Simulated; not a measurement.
# SiNH2+ (triplet): inputs that go wrong

3 inputs are run for SiNH2+ (triplet) as typed; the log has to tell whether the result can be used and what must change.

Program: an electronic-structure code, Gaussian basis. Level of theory: the settings change from run to run. These are calculated values, not measurements.

37 further runs of the same task are left out: 10 for a known fault of the program, 13 that didn't finish, 14 set aside as unsound or not needed.

## 1. What is computed

The geometry is a PBE0/def2-TZVP stationary point (not a proven minimum) of the parent state, kept for this charge and spin.

4 atoms, charge 1, spin multiplicity 3.

Atoms are counted from 1 here; the program's logs count them from 0.

Bond lengths: Si1–N2 1.803 Å, Si1–H3 1.495 Å, N2–H4 1.024 Å. Angles: N2–Si1–H3 111.4°, Si1–N2–H4 113.2°.

As a file:

```xyz
4

Si    0.0095   -0.1038    0.6022
N    -0.0872    0.1443   -1.1807
H     0.2656    1.1829    1.3191
H     0.6831   -0.2976   -1.6914
```

## 2. Input 1

File in.yaml:

```yaml
crystal:
  periodic: [false, false, false]
  atoms:
    - {symbol: Si, position_ang: [0.009460, -0.103752, 0.602203]}
    - {symbol: N, position_ang: [-0.087242, 0.144329, -1.180713]}
    - {symbol: H, position_ang: [0.265634, 1.182906, 1.319057]}
    - {symbol: H, position_ang: [0.683123, -0.297565, -1.691380]}
basis:
  gaussian: {orbitals: cc-pVDZ}
total_charge: 1
magnetization: {spin_polarized: false, initial_magnetization: 3}
correlation: {method: ccsd_t, electrons: outside_noble_gas, diis_vectors: 1}
```

Launch:

```bash
$ dft run in.yaml --threads 1 --pin off --events-out ev --progress --plain --max-ram 2393MiB
```

What it wrote:

```text
Error: a molecule whose nuclei and cores have a total charge of 23 cannot have a net charge of 1 together with 3 unpaired electrons
```

It took 0.06 s on 1 thread of Intel Xeon at 2.50GHz, shared host.

Diagnosis: The run was refused. The number of unpaired electrons doesn't fit the electron count. Cure: make charge and initial_magnetization agree.

## 3. Input 2

File in.yaml:

```yaml
crystal:
  periodic: [false, false, false]
  atoms:
    - {symbol: Si, position_ang: [0.009460, -0.103752, 0.602203]}
    - {symbol: N, position_ang: [-0.087242, 0.144329, -1.180713]}
    - {symbol: H, position_ang: [0.265634, 1.182906, 1.319057]}
    - {symbol: H, position_ang: [0.683123, -0.297565, -1.691380]}
basis:
  gaussian: {orbitals: cc-pVDZ}
total_charge: 1
magnetization: {spin_polarized: false, initial_magnetization: 2}
correlation: {method: sc_nevpt2, electrons: valence, active_space: {window: {electrons: 2, orbitals: 1}}}
scf: {lower_state_search: light}
```

The command is unchanged.

What it wrote:

```text
Functional definition: HF
  name "HF"
  cite "Fock, Z. Phys. 61, 126 (1930) doi:10.1007/BF01340294"
  parent pbe
  exchange = exact_x
  correlation = 0
407 factors; integrals over basis functions are off by at most 1.2e-3 eV
mean field evaluation 1: about -9359.1694 eV, gradient 4.0e1 eV
mean field evaluation 2: about -9359.1713 eV, gradient 4.0e1 eV
mean field evaluation 4: about -9364.3009 eV, gradient 9.2e0 eV
mean field evaluation 8: about -9364.9909 eV, gradient 3.7e-1 eV
mean field evaluation 16: about -9365.0053 eV, gradient 1.9e-6 eV
mean field evaluation 32: about -9364.4749 eV, gradient 3.7e0 eV
mean field -9365.00526622 eV, -344.1575957049 hartree, gradient 1.9e-6 eV, S^2 2.000000; 5 other end points of the search recorded, 0 dependent functions left out
reference -9365.00526622 eV, -344.1575957049 hartree; 12, 10 occupied and 30, 32 virtual orbitals, 407 factors
Error: 2 electrons in 1 orbitals form no window around the highest filled level of the reference
```

Wall time 1.9 s (1 thread of Intel Xeon at 2.50GHz, shared host).

What is wrong: The run stopped with an error. The active window can't be built from these electrons and orbitals. Cure: choose counts that fit the spin, the electrons and the basis.

## 4. Input 3

File in.yaml:

```yaml
crystal:
  periodic: [false, false, false]
  atoms:
    - {symbol: Si, position_ang: [0.009460, -0.103752, 0.602203]}
    - {symbol: N, position_ang: [-0.087242, 0.144329, -1.180713]}
    - {symbol: H, position_ang: [0.265634, 1.182906, 1.319057]}
    - {symbol: H, position_ang: [0.683123, -0.297565, -1.691380]}
basis:
  gaussian: {orbitals: cc-pVDZ}
total_charge: 1
magnetization: {spin_polarized: false, initial_magnetization: 2}
hamiltonian: {pseudopotentials: {relativity: none}}
correlation: {method: ccsd_t, frozen_orbitals: {Si: 0}}
output: {forces: true}
```

The command is unchanged.

What it wrote:

```text
Functional definition: HF
  name "HF"
  cite "Fock, Z. Phys. 61, 126 (1930) doi:10.1007/BF01340294"
  parent pbe
  exchange = exact_x
  correlation = 0
Error: "frozen_orbitals" has no count for N
```

It took 0.09 s on 1 thread of Intel Xeon at 2.50GHz, shared host.

What is wrong: The run was refused. The frozen-orbital counts are incomplete or too large. To mend it, leave frozen_orbitals out, or give each element a count that its core has.

## 5. Summary

```
input                    level                ended                                                               cause    time
    1  CCSD(T) on ROHF/cc-pVDZ              refused     the number of unpaired electrons doesn't fit the electron count  0.06 s
    2      NEVPT2(2,1)/cc-pVDZ  stopped by an error  the active window can't be built from these electrons and orbitals   1.9 s
    3  CCSD(T) on ROHF/cc-pVDZ              refused               the frozen-orbital counts are incomplete or too large  0.09 s
```

2 refused, 1 stopped by an error.
